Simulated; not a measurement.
# Data sheet: InAs (DFT)

InAs:
Space group F-43m (No. 216); a = b = c = 6.087 Å, α = β = γ = 90.00°

| atom | site | symmetry | x | y | z |
|---|---|---|---|---|---|
| In | 4d | -43m | 0.7500 | 0.7500 | 0.7500 |
| As | 4a | -43m | 0.0000 | 0.0000 | 0.0000 |
(The calculation used a cell of 2 atoms; values per cell refer to that cell.)

Space group F-43m (No. 216), zinc blende; conventional cell a = b = c = 6.0873 Å, α = β = γ = 90.00°.

Method: the unnamed program at the PBEsol level (PAW). The cell and atoms are relaxed at this level. Other levels are named where they apply.

Cell and energy:

- Volume per atom: 28.20 Å³
- Density: 5.59 g/cm³
- Formation energy from the elements (no fitted shifts): -0.20 eV/atom

Electronic structure:

- Electronic character = no gap, with almost no states at the Fermi level (zero-gap or semimetallic)
- Density of states at the Fermi level = 0.00 states/eV per atom (mean over ±0.08 eV)
- HSE06 gap on the PBEsol cell = 0.42 eV (a hybrid on a coarse mesh can open a false gap in a semimetal)
- Gap with spin–orbit coupling = none (metallic)

Mechanics:

* **Bulk modulus (Birch–Murnaghan fit)**: 55.6 GPa
* **Pressure derivative B′**: 4.7
* **Elastic constants (relaxed ions, GPa)**: C11 = 78.7, C12 = 44.1, C44 = 35.6
* **Mechanical stability**: stable (all eigenvalues of C positive)
* **Hill bulk and shear moduli**: 55.6 and 26.6 GPa
* **Young's modulus**: 68.9 GPa
* **Poisson's ratio**: 0.29
* **Debye temperature from the elastic constants**: 238 K

Phonons:

- Highest zone-centre frequency: 209 cm^-1
- Zone-centre stability: no imaginary mode at Γ
- Dynamical stability on the path: stable (no imaginary branch)
- Zero-point energy: 26.5 meV/atom
- Vibrational entropy at 300 K: 39.4 J/(K·mol of atoms)

Measured values beside these (the calculation is for a static lattice, so differences also hold thermal and zero-point effects unless the basis says static lattice):

| quantity | measured | PBEsol | basis and source |
|---|---|---|---|
| gap (eV) | 0.44 | 0.00 (0.00 with spin–orbit coupling) | E0, Γ; static lattice; as given in arXiv:2302.06325 |
| a (Å) | 6.047 | 6.087 | static lattice; 0 K; static lattice: zero-point anharmonic expansion removed; as given in Daniel Mejia-Rodriguez, S. B. Trickey, Physical review. B. (2018), arXiv:1807.09216 |
| B₀ (GPa) | 58.6 | 55.6 | static lattice; 0 K; 0 K value with the zero-point phonon effect removed; as given in Daniel Mejia-Rodriguez, S. B. Trickey, Physical review. B. (2018), arXiv:1807.09216 |
| G_Hill (GPa) | 29.5 | 26.6 | temperature not stated; as given in Cormac Toher, Corey Oses, Jose J. Plata et al., Physical Review Materials (2017), arXiv:1611.05714 |
| C11 (GPa) | 83.3 | 78.7 | temperature not stated; as given in arXiv:1811.08464 |
| C12 (GPa) | 45.0 | 44.1 | temperature not stated; as given in M. Råsander, M. A. Moram, The Journal of Chemical Physics (2015), arXiv:1505.02379 |
| C44 (GPa) | 39.6 | 35.6 | temperature not stated; as given in arXiv:1811.08464 |
| ω_TO (cm⁻¹) | 217 | 209 | room temperature; as given in arXiv:1704.04770 |
| ΔH_f (eV/atom) | -0.31 | -0.20 | room temperature; 298 K; as given in Yubo Zhang, Daniil A. Kitchaev, Julia Yang et al., npj Computational Materials (2018), doi:10.1038/s41524-018-0065-z |

The cell was relaxed with PBEsol under the symmetry of its start. As this level gives no gap, shear constants depend on the k-mesh and smearing (Fermi–Dirac, 0.1 eV here). As this level gives no gap, phonon frequencies hold no LO–TO term and depend on the k-mesh and smearing (Fermi–Dirac, 0.1 eV here). The references are the lowest solids computed at this level, not always the standard phases. Scalar-relativistic: spin–orbit coupling is off unless named, which matters more the heavier the elements.

Potentials: the earlier of the program's two PAW sets. The files were generated under PBE; for other functionals the program regenerates the frozen cores, and for LDA and PBEsol the local potential too.
